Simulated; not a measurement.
Input:

TaS₃:
```
CELL_PARAMETERS angstrom
      9.79969     0.00000     0.00000
      0.00000     3.35977     0.00000
     -4.83164     0.00000    14.27762
ATOMIC_POSITIONS crystal
  Ta 0.47873 0.75000 0.11657
  Ta 0.52127 0.25000 0.88343
  Ta 0.10993 0.75000 0.79655
  Ta 0.89007 0.25000 0.20345
  Ta 0.15516 0.75000 0.45898
  Ta 0.84484 0.25000 0.54102
  S  0.37537 0.75000 0.93571
  S  0.62463 0.25000 0.06429
  S  0.72172 0.75000 0.90256
  S  0.27828 0.25000 0.09744
  S  0.56247 0.75000 0.77038
  S  0.43753 0.25000 0.22962
  S  0.90972 0.75000 0.08864
  S  0.09028 0.25000 0.91136
  S  0.08592 0.75000 0.27906
  S  0.91408 0.25000 0.72094
  S  0.72830 0.75000 0.24506
  S  0.27170 0.25000 0.75494
  S  0.67043 0.75000 0.56804
  S  0.32957 0.25000 0.43196
  S  0.04099 0.75000 0.59252
  S  0.95901 0.25000 0.40748
  S  0.67967 0.75000 0.43295
  S  0.32033 0.25000 0.56705
```

This is the r²SCAN-relaxed structure.

### Question
All from plane-wave PAW r²SCAN, unless another level is named. Predict the electronic character.

### Answer
metallic (no gap).

### Question
Predict the density of states at the Fermi level.

### Answer
0.10 states/eV per atom (mean over ±0.08 eV).

### Question
What about the formation energy from the elements (no fitted shifts)?

### Answer
-0.94 eV/atom.

Space group P2_1/m. The first step of the workflow began from a Materials Project structure, measured or hypothetical; the Crystallography Open Database files this formula in space group No. 11, but the cells were not matched. Whether it is the stable phase at ambient conditions was not checked. The r²SCAN relaxation kept the symmetry of its start; whether a distortion lowers the energy is not shown. The run is not spin-polarised. A crystal of weakly bound layers computed without a dispersion correction: the cell and the soft elastic constants depend strongly on that. The measured gap is 0.18 eV (Peierls (charge-density-wave) gap 2Δ*, photoconduction spectrum; not a band gap of the undistorted cell; 0 K or low temperature; as given in V.E. Minakova, V.F. Nasretdinova, S.V. Zaitsev-Zotov, Physica B Condensed Matter (2014), arXiv:1411.0167), which this level misses. The references are the lowest solids computed at this level, not always the standard phases. Spin–orbit coupling is left out wherever it is not named.

Potentials: the later of the program's two PAW sets.
